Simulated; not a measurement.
The starting structures come from a database of crystals and need not be the phases stable at ambient conditions.

 Where the default PAW files enter, the runs use the earlier of the program's two default sets.

# Co: ordering temperature by several functionals

Consider the following.

```cif
data_Co
_chemical_formula_sum 'Co1'
_space_group_name_H-M_alt 'P 1'
_space_group_IT_number 1
_cell_length_a 2.48429
_cell_length_b 2.48429
_cell_length_c 2.48429
_cell_angle_alpha 60.000
_cell_angle_beta 60.000
_cell_angle_gamma 60.000
loop_
_space_group_symop_operation_xyz
  'x, y, z'
loop_
_atom_site_label
_atom_site_type_symbol
_atom_site_fract_x
_atom_site_fract_y
_atom_site_fract_z
_atom_site_occupancy
Co1 Co 0.00000 0.00000 0.00000 1
```

All levels run on one cell, taken as given; the pressures of the states tabled below differ: LDA -17, PBE 1, PBEsol -9 GPa.

All runs by the program (plane waves, PAW, no spin-orbit coupling). Each level starts from the same collinear signs and may move once to an order that its couplings favour. T is the Tyablikov value of a classical Heisenberg model on couplings at constrained moments; it is listed only where the order reached is stable and of the measured type (ferro-, ferri- or compensated antiferromagnetic; the pattern itself was not checked), and not for crystals whose measured order is non-collinear or of long period.

```tsv
level	largest site moment (μB, in a sphere of 0.41 times the shortest bond)	state reached	T (K)	rough cost of the first couplings against PBE (one kind of shared host)
LDA	1.63	ferromagnetic, metal	1193	within a factor of 2
PBE	1.69	ferromagnetic, metal	1348	1
PBEsol	1.68	ferromagnetic, metal	1314	within a factor of 2
```

**Question.** How do these compare with the measured Curie temperature?

**Answer.** Measured: 1393 K (measured; M. Pajda, J. Kudrnovský, I. Turek et al., Physical review. B, Condensed matter (2001), arXiv:cond-mat/0007441). LDA gives 0.86 times that; PBE gives 0.97 times that; PBEsol gives 0.94 times that. Classical moments lower the value against quantum spins, most for small spins.

The program is a first-principles code.
